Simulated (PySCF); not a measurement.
CH4O, triplet, at the geometry of the source list (a higher spin typed on purpose: for a closed-shell molecule this is an excited state); BHANDHLYP/def2-SVP in PySCF.

Input for PySCF:
```python
from pyscf import gto, scf, dft

mol = gto.M(
    atom='''
C    -0.36290000    0.00740000    0.01720000
O     0.90680000   -0.43770000   -0.39480000
H    -0.49680000   -0.09510000    1.09940000
H    -1.08980000   -0.62370000   -0.49020000
H    -0.53830000    1.05070000   -0.26620000
H     1.58100000    0.09850000    0.03460000
''',
    basis='def2-svp',
    spin=2,
    verbose=4,
)

mf = dft.UKS(mol)
mf.xc = 'bhandhlyp'
mf.kernel()
```

The log (banner, timings and long lists left out):

```
PySCF version 2.14.0

[INPUT] verbose = 4
[INPUT] num. atoms = 6
[INPUT] num. electrons = 18
[INPUT] charge = 0
[INPUT] spin (= nelec alpha-beta = 2S) = 2
[INPUT] symmetry False subgroup None
[INPUT] Mole.unit = angstrom
[INPUT] Symbol           X                Y                Z      unit          X                Y                Z       unit  Magmom
[INPUT]  1 C     -0.362900000000   0.007400000000   0.017200000000 AA   -0.685781610605   0.013983973322   0.032503289343 Bohr   0.0
[INPUT]  2 O      0.906800000000  -0.437700000000  -0.394800000000 AA    1.713603649756  -0.827133124722  -0.746063873978 Bohr   0.0
[INPUT]  3 H     -0.496800000000  -0.095100000000   1.099400000000 AA   -0.938815938684  -0.179712954446   2.077564901347 Bohr   0.0
[INPUT]  4 H     -1.089800000000  -0.623700000000  -0.490200000000 AA   -2.059423530551  -1.178622183891  -0.926343746262 Bohr   0.0
[INPUT]  5 H     -0.538300000000   1.050700000000  -0.266200000000 AA   -1.017239572853   1.985535239081  -0.503045094359 Bohr   0.0
[INPUT]  6 H      1.581000000000   0.098500000000   0.034600000000 AA    2.987657002937   0.186138023270   0.065384523910 Bohr   0.0

nuclear repulsion = 40.5111353451737
number of shells = 24
number of NR pGTOs = 76
number of NR cGTOs = 48
basis = def2-svp
ecp = {}

******** <class 'pyscf.dft.uks.UKS'> ********
method = UKS
initial guess = minao
damping factor = 0
level_shift factor = 0
DIIS = <class 'pyscf.scf.diis.CDIIS'>
diis_start_cycle = 1
diis_space = 8
diis_damp = 0
SCF conv_tol = 1e-09
SCF conv_tol_grad = None
SCF max_cycles = 50
direct_scf = True
direct_scf_tol = 1e-13
number electrons alpha = 10  beta = 8
XC library pyscf.dft.libxc version 7.1.2
    S. Lehtola, C. Steigemann, M. J. T. Oliveira, and M. A. L. Marques,  SoftwareX 7, 1–5 (2018)
XC functionals = bhandhlyp
    A. D. Becke,  J. Chem. Phys. 98, 1372 (1993)
    Defined through Gaussian implementation.
radial grids:
    Treutler-Ahlrichs [JCP 102, 346 (1995); DOI:10.1063/1.469408] (M4) radial grids

becke partition: Becke, JCP 88, 2547 (1988); DOI:10.1063/1.454033
pruning grids: <function nwchem_prune>
grids dens level: 3
symmetrized grids: False
atomic radii adjust function: <function treutler_atomic_radii_adjust>
small_rho_cutoff = 0
Set gradient conv threshold to 3.16228e-05
tot grids = 67432
init E= -115.573460413966

cycle= 1 E= -115.232231918823  delta_E= 0.341  |g|= 0.272  |ddm|=  3.8

cycle= 2 E= -115.225049142564  delta_E= 0.00718  |g|= 0.39  |ddm|= 1.14

cycle= 3 E= -115.289343410228  delta_E= -0.0643  |g|= 0.0525  |ddm|= 0.977

cycle= 4 E= -115.295165776107  delta_E= -0.00582  |g|= 0.0284  |ddm|= 0.509

cycle= 5 E= -115.297370317754  delta_E= -0.0022  |g|= 0.0118  |ddm|= 0.443

cycle= 6 E= -115.297958990182  delta_E= -0.000589  |g|= 0.00565  |ddm|= 0.278

cycle= 7 E= -115.298051314996  delta_E= -9.23e-05  |g|= 0.00137  |ddm|= 0.144

cycle= 8 E= -115.298059867247  delta_E= -8.55e-06  |g|= 0.000463  |ddm|= 0.0512

cycle= 9 E= -115.298060894507  delta_E= -1.03e-06  |g|= 0.000157  |ddm|= 0.0222

cycle= 10 E= -115.298060948169  delta_E= -5.37e-08  |g|= 5.59e-05  |ddm|= 0.00293

cycle= 11 E= -115.298060962234  delta_E= -1.41e-08  |g|= 1.82e-05  |ddm|= 0.00225

cycle= 12 E= -115.298060963777  delta_E= -1.54e-09  |g|= 8.41e-06  |ddm|= 0.000641

cycle= 13 E= -115.298060963968  delta_E= -1.91e-10  |g|= 2.34e-06  |ddm|= 0.000279

Extra cycle  E= -115.298060963971  delta_E= -3.52e-12  |g|= 1.99e-06  |ddm|= 9.17e-06
converged SCF energy = -115.298060963971  <S^2> = 2.0050713  2S+1 = 3.003379
```
